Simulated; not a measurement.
Chalcopyrite AgGaS2, treated with r²SCAN (plane waves, PAW).

Numerical settings: plane-wave cutoff 560 eV, 8×8×8 k mesh, Fermi–Dirac smearing 0.01 eV, no spin polarisation, scalar-relativistic PAW data made under PBE.

Shape and atoms are relaxed at each volume.

Pressure at four volumes; x = ln(V/21.523 Å³). One pressure is withheld.

```
V (Å³/atom)        x  P (GPa)
-----------  -------  -------
20.662       -0.0408        ?
21.092       -0.0202     1.43
21.523        0.0000    -0.02
22.383        0.0392    -2.45
```

Problem. Pass a parabola P(x) through the three rows shown, estimate the bulk modulus and its pressure derivative near zero pressure, and predict the withheld pressure.

Solution. Slopes between the rows: (-0.02 − (1.43))/(0.0000 − (-0.0202)) = -71.78 and (-2.45 − (-0.02))/(0.0392 − (0.0000)) = -61.99 GPa. Their difference over the span 0.0594 is c = 9.79/0.0594 = 164.8 GPa, so P(x) = 1.43 + (-71.78)(x − (-0.0202)) + 164.8 (x − (-0.0202))(x − (0.0000)). At the middle row B = −dP/dx = −[-71.78 + 164.8 × 0.0202] = 68.5 GPa, and B′ = dB/dP = 2c/B = 4.8. At x = -0.0408 the parabola gives 3.05 GPa; the run gives 3.05 GPa. The Birch–Murnaghan fit to the energies at all volumes has B0 = 68.3 GPa and B′ = 4.7.

Measured, for comparison: bulk modulus 67 GPa (temperature not stated, no zero-point or thermal correction, our sources range from 60.0 to 72.2; as tabulated in Toher et al. (2017), arXiv:1611.05714). Computed (rounded) less measured: bulk modulus not scored (sources differ).

Note: the bulk modulus comes from volumes at which shape and atoms were relaxed.
